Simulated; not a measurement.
**CHOSi (quartet): correlated methods under varied settings at a displaced geometry (v2)**

What do other methods and options give for CHOSi (quartet) at this geometry, and how long do they take?

Program: an electronic-structure code, Gaussian basis. Level of theory: the settings change from run to run. These are calculated values, not measurements.

25 further runs of the same task are left out: 13 that didn't finish, 12 set aside as unsound or not needed.

## 1. The system

The geometry is a PBE0/def2-TZVP stationary point (not a proven minimum) with its atoms shifted at random (size 0.100 Å).

4 atoms, charge 0, spin multiplicity 4.

Atoms are counted from 1 here; the program's logs count them from 0.

Bond lengths: O1–C2 1.203 Å, C2–Si3 1.975 Å, C2–H4 1.033 Å. Angles: O1–C2–Si3 124.0°, O1–C2–H4 121.1°, Si3–C2–H4 111.3°.

## 2. CASCI(5,4)/STO-3G

in.yaml reads:

```yaml
crystal:
  periodic: [false, false, false]
  atoms:
    - {symbol: O, position_ang: [0.078175, -0.302116, 1.593606]}
    - {symbol: C, position_ang: [-0.086699, 0.456547, 0.675162]}
    - {symbol: Si, position_ang: [-0.010078, -0.075946, -1.224786]}
    - {symbol: H, position_ang: [0.073030, 1.471512, 0.786568]}
basis:
  gaussian: {orbitals: STO-3G}
magnetization: {spin_polarized: false, initial_magnetization: 3}
hamiltonian: {pseudopotentials: {relativity: none}}
correlation: {active_space: {window: {electrons: 5, orbitals: 4}, fixed_orbitals: true}}
accuracy: high
```

On the command line:

```bash
dft run in.yaml --threads 1 --pin off --events-out ev --progress --plain --max-ram 2393MiB
```

The log of the run:

```text
Functional definition: HF
  name "HF"
  cite "Fock, Z. Phys. 61, 126 (1930) doi:10.1007/BF01340294"
  parent pbe
  exchange = exact_x
  correlation = 0
350 factors; integrals over basis functions are off by at most 3.0e-8 eV
mean field evaluation 1: about -10806.4207 eV, gradient 2.4e1 eV
mean field evaluation 2: about -10806.5007 eV, gradient 2.4e1 eV
mean field evaluation 4: about -10808.7884 eV, gradient 2.3e0 eV
mean field evaluation 8: about -10808.9760 eV, gradient 1.7e0 eV
mean field evaluation 16: about -10809.4144 eV, gradient 3.8e-5 eV
mean field evaluation 32: about -10809.1031 eV, gradient 3.3e-2 eV
mean field -10809.41441735 eV, -397.2386529535 hartree, gradient 2.0e-8 eV, S^2 3.750000; 5 other end points of the search recorded, 0 dependent functions left out
reference -10809.41441735 eV, -397.2386529535 hartree; 16, 13 occupied and 4, 7 virtual orbitals, 350 factors
state -10809.41441735 eV, -397.2386529535 hartree
Total energy: -10809.41441735 eV, -397.2386529535 hartree
```

It took 0.24 s on 1 thread of Arm Neoverse V1, shared host.

From the report: 4 determinants; active occupations 2.00, 1.00, 1.00, 1.00. With so small a space the active step adds no correlation: the energy is the mean field's.

## 3. CCSD/cc-pVDZ

in.yaml reads:

```yaml
crystal:
  periodic: [false, false, false]
  atoms:
    - {symbol: O, position_ang: [0.078175, -0.302116, 1.593606]}
    - {symbol: C, position_ang: [-0.086699, 0.456547, 0.675162]}
    - {symbol: Si, position_ang: [-0.010078, -0.075946, -1.224786]}
    - {symbol: H, position_ang: [0.073030, 1.471512, 0.786568]}
basis:
  gaussian: {orbitals: cc-pVDZ}
magnetization: {spin_polarized: true, initial_magnetization: 3}
hamiltonian: {xc: {name: PBE}}
correlation: {method: ccsd, electrons: outside_noble_gas}
```

Same command.

The log of the run, cut to the lines that bear on the results:

```text
Functional definition: PBE
  name "PBE"
  cite "Perdew, Burke & Ernzerhof, Phys. Rev. Lett. 77, 3865 (1996) doi:10.1103/PhysRevLett.77.3865"
  parent pbe
[...]
487 factors; integrals over basis functions are off by at most 1.1e-3 eV
[...]
mean field -10966.46819306 eV, -403.0102727558 hartree, gradient 9.2e-6 eV, S^2 3.752826; 2 other end points of the search recorded, 0 dependent functions left out
7 core orbitals not correlated: weight in the atoms' cores, before any rotation towards them, 1.000 or more for the frozen orbitals, at most 0.000 for the correlated occupied ones
reference -10941.13079189 eV, -402.0791404370 hartree; 9, 6 occupied and 35, 38 virtual orbitals, 487 factors
second order -11.09008689 eV of doubles, -0.51847102 eV of singles
cycle   1  -10.73543270 eV  change    8.5e-1 eV  update   1.4e-1
[...]
cycle  13  -11.35952075 eV  change   -1.7e-5 eV  update   1.8e-5
Total energy: -10952.49031264 eV, -402.4965951249 hartree
```

Wall time 3.4 s (1 thread of Arm Neoverse V1, shared host).

From the report: ⟨S²⟩ of the determinant 3.753 (pure quartet: 3.75); correlation -11.3595 eV; T1 0.023; largest double amplitude 0.10. The orbitals are Kohn-Sham ones, so correlation energy and T1 don't compare with those on Hartree-Fock orbitals.

## 4. BCCD(T) on UHF/cc-pVDZ

in.yaml: that of step 3 with these lines changed.

```diff
@@ -10,3 +10,3 @@
 magnetization: {spin_polarized: true, initial_magnetization: 3}
-hamiltonian: {xc: {name: PBE}}
-correlation: {method: ccsd, electrons: outside_noble_gas}
+correlation: {method: bccd_t, electrons: outside_noble_gas}
+scf: {lower_state_search: off}
```

The command is unchanged.

The log of the run, cut to the lines that bear on the results:

```text
Functional definition: HF
  name "HF"
  cite "Fock, Z. Phys. 61, 126 (1930) doi:10.1007/BF01340294"
  parent pbe
[...]
487 factors; integrals over basis functions are off by at most 1.1e-3 eV
[...]
mean field -10942.02480534 eV, -402.1119948254 hartree, gradient 7.4e-6 eV, S^2 3.795824; 0 other end points of the search recorded, 0 dependent functions left out
7 core orbitals not correlated: weight in the atoms' cores, before any rotation towards them, 1.000 or more for the frozen orbitals, at most 0.000 for the correlated occupied ones
reference -10942.02480534 eV, -402.1119948254 hartree; 9, 6 occupied and 35, 38 virtual orbitals, 487 factors
second order -9.49580928 eV of doubles, -0.00000000 eV of singles
cycle   1  -9.94091290 eV  change   -4.5e-1 eV  update   1.2e-1
[...]
cycle  17  -10.59532002 eV  change   -3.6e-6 eV  update   1.4e-5
perturbative correction -0.52234593 eV, -0.0191958590 hartree
Total energy: -10953.14247129 eV, -402.5205615134 hartree
Checks for a lower state left out: stability, starts, cluster_reference, orbital_swaps, neighbouring_geometries, increment
```

Run time: 2.8 s. Hardware: 1 thread of Arm Neoverse V1, shared host.

From the report: ⟨S²⟩ of the determinant 3.796 (pure quartet: 3.75); correlation -11.1177 eV; largest double amplitude 0.10.

## 5. MP2 on UHF/6-31G*

in.yaml: that of step 4 with these lines changed.

```diff
@@ -8,5 +8,6 @@
 basis:
-  gaussian: {orbitals: cc-pVDZ}
+  gaussian: {orbitals: "6-31G*"}
 magnetization: {spin_polarized: true, initial_magnetization: 3}
-correlation: {method: bccd_t, electrons: outside_noble_gas}
-scf: {lower_state_search: off}
+correlation: {method: mp2, electrons: outside_noble_gas}
+accuracy: high
+output: {forces: true}
```

The command is unchanged.

The log of the run, cut to the lines that bear on the results:

```text
Functional definition: HF
  name "HF"
  cite "Fock, Z. Phys. 61, 126 (1930) doi:10.1007/BF01340294"
  parent pbe
[...]
1012 factors; integrals over basis functions are off by at most 3.3e-9 eV
[...]
mean field -10941.36244680 eV, -402.0876535982 hartree, gradient 2.9e-8 eV, S^2 3.825020; 7 other end points of the search recorded, 0 dependent functions left out
7 core orbitals not correlated: weight in the atoms' cores, before any rotation towards them, 1.000 or more for the frozen orbitals, at most 0.000 for the correlated occupied ones
reference -10941.36244680 eV, -402.0876535982 hartree; 9, 6 occupied and 35, 38 virtual orbitals, 1012 factors
second order -9.32494995 eV of doubles, -0.00000000 eV of singles
[...]
Total energy: -10950.68739676 eV, -402.4303391883 hartree
Atom 0 at     0.078175    -0.302116     1.593606 Å, force    -1.410288     2.485324    -3.393865 eV/Å
Atom 1 at    -0.086699     0.456547     0.675162 Å, force     2.081520    -5.195435     5.493528 eV/Å
Atom 2 at    -0.010078    -0.075946    -1.224786 Å, force    -0.316417    -0.428967    -1.941017 eV/Å
Atom 3 at     0.073030     1.471512     0.786568 Å, force    -0.354815     3.139079    -0.158645 eV/Å
Dipole moment:    -0.017790     0.453167     0.078844 e Å
```

Wall time 3.5 s (1 thread of Arm Neoverse V1, shared host).

From the report: ⟨S²⟩ of the determinant 3.825 (pure quartet: 3.75).

## 6. MP2 on UHF/6-31G

in.yaml: that of step 5 with these lines changed.

```diff
@@ -8,6 +8,4 @@
 basis:
-  gaussian: {orbitals: "6-31G*"}
+  gaussian: {orbitals: 6-31G}
 magnetization: {spin_polarized: true, initial_magnetization: 3}
-correlation: {method: mp2, electrons: outside_noble_gas}
-accuracy: high
-output: {forces: true}
+correlation: {method: mp2, electrons: all}
```

The command is unchanged.

The log of the run:

```text
Functional definition: HF
  name "HF"
  cite "Fock, Z. Phys. 61, 126 (1930) doi:10.1007/BF01340294"
  parent pbe
  exchange = exact_x
  correlation = 0
375 factors; integrals over basis functions are off by at most 2.5e-4 eV
mean field evaluation 1: about -10937.4280 eV, gradient 1.7e1 eV
mean field evaluation 2: about -10937.4421 eV, gradient 1.7e1 eV
mean field evaluation 4: about -10939.2380 eV, gradient 2.3e0 eV
mean field evaluation 8: about -10939.4401 eV, gradient 2.2e-1 eV
mean field evaluation 16: about -10939.4515 eV, gradient 8.2e-2 eV
mean field evaluation 32: about -10939.4554 eV, gradient 2.2e-5 eV
mean field -10939.56916510 eV, -402.0217517109 hartree, gradient 3.7e-6 eV, S^2 3.872813; 4 other end points of the search recorded, 0 dependent functions left out
reference -10939.56916510 eV, -402.0217517109 hartree; 16, 13 occupied and 17, 20 virtual orbitals, 375 factors
second order -6.39687609 eV of doubles, -0.00000000 eV of singles
Total energy: -10945.96604118 eV, -402.2568325712 hartree
```

It took 0.48 s on 1 thread of Arm Neoverse V1, shared host.

From the report: ⟨S²⟩ of the determinant 3.873 (pure quartet: 3.75).

## 7. NEVPT2(5,8)/6-31G

in.yaml: that of step 6 with these lines changed.

```diff
@@ -9,3 +9,4 @@
   gaussian: {orbitals: 6-31G}
-magnetization: {spin_polarized: true, initial_magnetization: 3}
-correlation: {method: mp2, electrons: all}
+magnetization: {spin_polarized: false, initial_magnetization: 3}
+correlation: {method: sc_nevpt2, electrons: all, active_space: {window: {electrons: 5, orbitals: 8}}}
+output: {forces: true}
```

The command is unchanged.

The log of the run, cut to the lines that bear on the results:

```text
Functional definition: HF
  name "HF"
  cite "Fock, Z. Phys. 61, 126 (1930) doi:10.1007/BF01340294"
  parent pbe
[...]
375 factors; integrals over basis functions are off by at most 2.5e-4 eV
[...]
mean field -10939.43747479 eV, -402.0169121814 hartree, gradient 2.4e-6 eV, S^2 3.750000; 2 other end points of the search recorded, 0 dependent functions left out
reference -10939.43747479 eV, -402.0169121814 hartree; 16, 13 occupied and 17, 20 virtual orbitals, 375 factors
state -10940.66878218 eV, -402.0621618936 hartree
state -10940.66878218 eV, -402.0621618936 hartree; corrected -10946.23109878 eV, -402.2665732581 hartree
state -10940.40142278 eV, -402.0523366166 hartree
state -10940.40142278 eV, -402.0523366166 hartree; corrected -10946.52473505 eV, -402.2773641921 hartree
state -10940.40142278 eV, -402.0523366166 hartree; corrected -10946.52473505 eV, -402.2773641921 hartree
the orbitals are reached from a further start. From the first start the search ends at -10940.66877579 eV, -402.0621616587 hartree
[...]
WARN: the results are in doubt because another end's mean lies 0.267 eV lower, and its corrected mean 0.294 eV higher
Total energy: -10946.52473505 eV, -402.2773641921 hartree
Atom 0 at     0.078175    -0.302116     1.593606 Å, force    -0.384374    -1.945404     2.012181 eV/Å
Atom 1 at    -0.086699     0.456547     0.675162 Å, force     1.090945    -0.616825    -1.093113 eV/Å
Atom 2 at    -0.010078    -0.075946    -1.224786 Å, force    -0.343493    -0.210446    -0.892672 eV/Å
Atom 3 at     0.073030     1.471512     0.786568 Å, force    -0.363078     2.772675    -0.026396 eV/Å
Dipole moment:     0.005226     0.345806    -0.164456 e Å
In doubt: another end's mean lies 0.267 eV lower, and its corrected mean 0.294 eV higher
```

It took 6 s on 1 thread of Arm Neoverse V1, shared host.

From the report: 560 determinants; active occupations 1.93, 1.04, 1.00, 0.96, 0.05, 0.02, 0.01, 0.00. The program marks this result as in doubt; its last lines say why.

## 8. All runs side by side

 † marks a result that the program doubts.

| level | correlated | functions | energy (eV) | time |
| --- | --- | --- | --- | --- |
| CASCI(5,4)/STO-3G |  | 20 | -10809.4144 | 0.24 s |
| CCSD/cc-pVDZ (on PBE orbitals) | outside noble gas | 51 | -10952.4903 | 3.4 s |
| BCCD(T) on UHF/cc-pVDZ | outside noble gas | 51 | -10953.1425 | 2.8 s |
| MP2 on UHF/6-31G* | outside noble gas | 51 | -10950.6874 | 3.5 s |
| MP2 on UHF/6-31G | all | 33 | -10945.9660 | 0.48 s |
| NEVPT2(5,8)/6-31G † | all | 33 | -10946.5247 | 6 s |

## 9. Summary of results

| quantity | value |
| --- | --- |
| runs | 6 |
| quickest | CASCI(5,4)/STO-3G, 0.24 s |
| slowest | NEVPT2(5,8)/6-31G †, 6 s |

What this shows: Total energies in different bases, with other cores or another treatment of relativity can't be set against each other. NEVPT2(5,8)/6-31G † took 25 times as long as CASCI(5,4)/STO-3G; the jobs differ in more than the method.
